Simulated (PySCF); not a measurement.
# MgH (SMILES [MgH]) at U-r2SCAN/cc-pVTZ

What is the energy change on altering one bond length of MgH at U-r2SCAN/cc-pVTZ? Input form: a Python script.

The results are computed with PySCF 2.14.0.

2 further runs of the same task are left out: 2 set aside as unsound or not needed.

## Step 1: The molecule

MgH: 2 atoms, total charge 0, spin state doublet. SMILES: `[MgH]`. Geometry: relaxed at PBE0-D4/def2-TZVP.

Bond lengths: Mg1–H2 1.743 Å.

## Step 2: The energy at U-r2SCAN/cc-pVTZ

File run.py:

```python
from pyscf import gto, dft

molecule = gto.Mole()
molecule.atom = [
    ('Mg', (-0.742670, 0.243830, -0.385720)),
    ('H', (0.742670, -0.243830, 0.385720)),
]
molecule.max_memory = 1860
molecule.charge = 0
molecule.basis = 'cc-pvtz'
molecule.spin = 1
molecule.verbose = 4
molecule.build()

myscf = dft.UKS(molecule, xc='r2scan')
myscf.grids.level = 5
myscf.conv_tol = 1e-10
myscf.kernel()
if not myscf.converged:
    myscf = myscf.newton().run(myscf.mo_coeff, myscf.mo_occ)

e_tot = myscf.e_tot
print('E(%s) = %.9f' % ('R2SCAN', e_tot))
```

Launch:

```console
$ OMP_NUM_THREADS=1 python run.py
```

What it wrote:

```text
PySCF version 2.14.0

[INPUT] num. atoms = 2
[INPUT] num. electrons = 13
[INPUT] charge = 0
[INPUT] spin (= nelec alpha-beta = 2S) = 1
[INPUT] symmetry False subgroup None
[INPUT] Mole.unit = angstrom
[INPUT] Symbol           X                Y                Z      unit          X                Y                Z       unit  Magmom
[INPUT]  1 Mg    -0.742670000000   0.243830000000  -0.385720000000 AA   -1.403442900931   0.460771920953  -0.728905160767 Bohr   0.0
[INPUT]  2 H      0.742670000000  -0.243830000000   0.385720000000 AA    1.403442900931  -0.460771920953   0.728905160767 Bohr   0.0

nuclear repulsion = 3.64254651376145
number of shells = 15
number of NR pGTOs = 78
number of NR cGTOs = 48
basis = cc-pvtz
ecp = {}

******** <class 'pyscf.dft.uks.UKS'> ********
method = UKS
initial guess = minao
damping factor = 0
level_shift factor = 0
DIIS = <class 'pyscf.scf.diis.CDIIS'>
diis_start_cycle = 1
diis_space = 8
diis_damp = 0
SCF conv_tol = 1e-10
SCF conv_tol_grad = None
SCF max_cycles = 50
direct_scf = True
direct_scf_tol = 1e-13
number electrons alpha = 7  beta = 6
XC library pyscf.dft.libxc version 7.0.0
    S. Lehtola, C. Steigemann, M. J.T. Oliveira, and M. A.L. Marques.,  SoftwareX 7, 1–5 (2018)
XC functionals = r2scan
    J. W. Furness, A. D. Kaplan, J. Ning, J. P. Perdew, and J. Sun.,  J. Phys. Chem. Lett. 11, 8208-8215 (2020)
    J. W. Furness, A. D. Kaplan, J. Ning, J. P. Perdew, and J. Sun.,  J. Phys. Chem. Lett. 11, 9248-9248 (2020)
    J. W. Furness, A. D. Kaplan, J. Ning, J. P. Perdew, and J. Sun.,  J. Phys. Chem. Lett. 11, 8208-8215 (2020)
    J. W. Furness, A. D. Kaplan, J. Ning, J. P. Perdew, and J. Sun.,  J. Phys. Chem. Lett. 11, 9248-9248 (2020)
radial grids:
    Treutler-Ahlrichs [JCP 102, 346 (1995); DOI:10.1063/1.469408] (M4) radial grids

becke partition: Becke, JCP 88, 2547 (1988); DOI:10.1063/1.454033
pruning grids: <function nwchem_prune>
grids dens level: 5
symmetrized grids: False
atomic radii adjust function: <function treutler_atomic_radii_adjust>
small_rho_cutoff = 0
Set gradient conv threshold to 1e-05
tot grids = 65184
init E= -200.534984494645
[... the frontier-level lines of each cycle are left out ...]

cycle= 1 E= -200.580956052972  delta_E= -0.046  |g|= 0.121  |ddm|= 0.626
cycle= 2 E= -200.581429976658  delta_E= -0.000474  |g|= 0.109  |ddm|= 0.374
cycle= 3 E= -200.59884542706  delta_E= -0.0174  |g|= 0.00984  |ddm|= 0.174
cycle= 4 E= -200.599028290432  delta_E= -0.000183  |g|= 0.00235  |ddm|= 0.0284
cycle= 5 E= -200.599037391681  delta_E= -9.1e-06  |g|= 0.000838  |ddm|= 0.00491
cycle= 6 E= -200.599038968912  delta_E= -1.58e-06  |g|= 0.000268  |ddm|= 0.00242
cycle= 7 E= -200.599039180735  delta_E= -2.12e-07  |g|= 2.31e-05  |ddm|= 0.00119
cycle= 8 E= -200.599039182353  delta_E= -1.62e-09  |g|= 3.55e-06  |ddm|= 9.84e-05
cycle= 9 E= -200.599039182378  delta_E= -2.52e-11  |g|= 6.99e-07  |ddm|= 1.78e-05
Extra cycle  E= -200.599039182379  delta_E= -3.69e-13  |g|= 2.29e-07  |ddm|= 2.67e-06
converged SCF energy = -200.599039182379  <S^2> = 0.75652297  2S+1 = 2.0065124
E(R2SCAN) = -200.599039182
```

It took 5.4 s on 1 thread of Arm Neoverse V2, shared host; peak memory 0.28 GiB.

## Step 3: The distorted shape

File job.py:

```python
from pyscf import gto, dft

mol = gto.Mole()
mol.atom = '''
Mg    -1.824446     0.598994    -0.947562
H      1.403443    -0.460772     0.728905
'''
mol.spin = 1
mol.charge = 0
mol.verbose = 3
mol.max_memory = 1860
mol.unit = 'bohr'
mol.basis = 'cc-pvtz'
mol.build()

myscf = dft.UKS(mol)
myscf.xc = 'r2scan'
myscf.grids.level = 5
myscf.conv_tol = 1e-10
myscf.kernel()
if not myscf.converged:
    myscf = myscf.newton().run(myscf.mo_coeff, myscf.mo_occ)

e_final = myscf.e_tot
print('Final energy', e_final)
```

Launch:

```console
$ OMP_NUM_THREADS=1 python job.py
```

What it wrote:

```text
WARN: HOMO -0.135129606216451 >= LUMO -0.135129606216454

converged SCF energy = -200.592388829614  <S^2> = 0.76465434  2S+1 = 2.014601
Final energy -200.59238882961412
```

Wall time 6 s (1 thread of Arm Neoverse V2, shared host); peak memory 0.28 GiB.

## Step 4: What came out

Level: U-r2SCAN/cc-pVTZ.

| quantity | value |
| --- | --- |
| first shape: total energy | -200.59904 Eh |
| first shape: dipole moment | 1.30 D |
| first shape: HOMO energy (highest over α and β) | -4.33 eV |
| first shape: LUMO energy (lowest over α and β) | -2.35 eV |
| first shape: ⟨S²⟩ | 0.757 |
| distorted shape: total energy | -200.59239 Eh |
| distorted shape: dipole moment | 1.89 D |
| distorted shape: HOMO energy (highest over α and β) | -4.57 eV |
| distorted shape: LUMO energy (lowest over α and β) | -2.65 eV |
| distorted shape: ⟨S²⟩ | 0.765 |
| energy change with the Mg1–H2 bond stretched from 1.743 to 2.005 Å | 0.181 eV |

With the Mg1–H2 bond stretched from 1.743 to 2.005 Å the energy rises by 0.18 eV (4.2 kcal/mol). The first shape isn't relaxed at this level, so the change isn't measured from a minimum.
